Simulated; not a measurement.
In the unnamed program at the PBE level (PAW), Bi₂Se₃ in the trigonal phase (R-3m; Bi on 6c, Se on 3a, Se on 6c) relaxes to a = 4.190 Å, c = 31.352 Å. Bi has 6 nearest neighbours from 2.88 Å (octahedral); Se on 3a has 6 nearest neighbours from 3.11 Å (octahedral); Se on 6c has 3 nearest neighbours from 2.88 Å (trigonal pyramidal). Its formation energy from the elements is -0.39 eV/atom, with no fitted shifts.

The Kohn–Sham gap is 0.69 eV (smallest direct gap 0.72 eV). The electron mass is 0.10, 0.10, 0.88 mₑ (principal values). The hole mass is 0.31, 0.85, 2.1 mₑ (principal values).

Measured, for comparison: gap (eV) 0.30 [temperature not stated; as given in Sudong Park, Byungki Ryu, Journal of the Korean Physical Society (2016), arXiv:1610.06451] against 0.69 (no spin–orbit coupling); a (Å) 4.143 [temperature not stated; as given in Xin Luo, Michael B. Sullivan, Su Ying Quek, Physical Review B (2012), arXiv:1308.1523] against 4.190; c (Å) 28.636 [temperature not stated; as given in Xin Luo, Michael B. Sullivan, Su Ying Quek, Physical Review B (2012), arXiv:1308.1523] against 31.352. The calculation is for a static lattice.

The PBE relaxation kept the symmetry of its start. The volume moved by 16 % from the start of the relaxation. A crystal of weakly bound layers computed without a dispersion correction: the cell and the soft elastic constants depend strongly on that. The references are the lowest solids computed at this level, not always the standard phases. Scalar-relativistic: spin–orbit coupling is off unless named, which matters more the heavier the elements.

Potentials: the later of the program's two PAW sets.
